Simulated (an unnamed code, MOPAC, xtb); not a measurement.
Diatomic OH, multiplicity 2 (the spin of the measured ground state).

The constants come from a fifth-degree fit in 1/R (seven points, main isotopes). Runs in def2 and cc sets follow the lowest solution found near the PBE0 minimum.

Cores are frozen in the correlated methods. CBS: X⁻³ extrapolation of the correlation energy, Hartree–Fock from the larger set. The state that PM6 reach isn't checked.

The values were computed with the unnamed code (Gaussian orbitals); MOPAC for PM6 (differences of heats of formation); xtb for the GFN methods. Values without a source in brackets are computed. The GFN methods have no spin term and hold the electronic entropy of 300 K.

D_e counts from each atom's lowest state at the same level, without counterpoise or zero-point energy.

```json
[
 {"level": "PM6", "r_e (Å)": "0.979", "ω_e (cm⁻¹)": "2640", "ω_e x_e (cm⁻¹)": "24", "D_e (eV)": "-", "dipole (D)": "-"},
 {"level": "GFN2-xTB", "r_e (Å)": "0.963", "ω_e (cm⁻¹)": "3576", "ω_e x_e (cm⁻¹)": "93", "D_e (eV)": "-", "dipole (D)": "-"},
 {"level": "r2SCAN/def2-TZVPP", "r_e (Å)": "0.973", "ω_e (cm⁻¹)": "3716", "ω_e x_e (cm⁻¹)": "80", "D_e (eV)": "4.68", "dipole (D)": "1.70"},
 {"level": "wB97X-V/def2-TZVPP", "r_e (Å)": "0.973", "ω_e (cm⁻¹)": "3761", "ω_e x_e (cm⁻¹)": "77", "D_e (eV)": "4.62", "dipole (D)": "1.72"},
 {"level": "wB97M-V/def2-TZVPP", "r_e (Å)": "0.971", "ω_e (cm⁻¹)": "?", "ω_e x_e (cm⁻¹)": "79", "D_e (eV)": "4.64", "dipole (D)": "1.71"},
 {"level": "CCSD/def2-QZVPP", "r_e (Å)": "0.967", "ω_e (cm⁻¹)": "3789", "ω_e x_e (cm⁻¹)": "84", "D_e (eV)": "4.52", "dipole (D)": "-"},
 {"level": "CCSD(T)/aug-cc-pVQZ", "r_e (Å)": "0.971", "ω_e (cm⁻¹)": "3739", "ω_e x_e (cm⁻¹)": "84", "D_e (eV)": "4.61", "dipole (D)": "-"},
 {"level": "CCSD(T)/CBS(aug-cc-pVTZ, aug-cc-pVQZ)", "r_e (Å)": "?", "ω_e (cm⁻¹)": "?", "ω_e x_e (cm⁻¹)": "85", "D_e (eV)": "-", "dipole (D)": "-"}
]
```

Question: Fill in the missing entries.

Answer: 
- CCSD(T)/CBS(aug-cc-pVTZ, aug-cc-pVQZ), r_e (Å): 0.970
- CCSD(T)/CBS(aug-cc-pVTZ, aug-cc-pVQZ), ω_e (cm⁻¹): 3749
- wB97M-V/def2-TZVPP, ω_e (cm⁻¹): 3755

Measured for the ground state: r_e 0.96966 Å [Huber and Herzberg (1979), NIST Chemistry WebBook]. ω_e 3737.8 cm-1, ω_e x_e 84.881 cm-1, B_e 18.911 cm-1, α_e 0.7242 cm-1 [Irikura, J. Phys. Chem. Ref. Data 36, 389 (2007)]. D_0 4.412 eV [from 0 K enthalpies of formation in NIST CCCBDB]. dipole 1.6498 D [compilation of Liu, Meijer and Pérez-Ríos].

The unnamed code is an electronic-structure program.
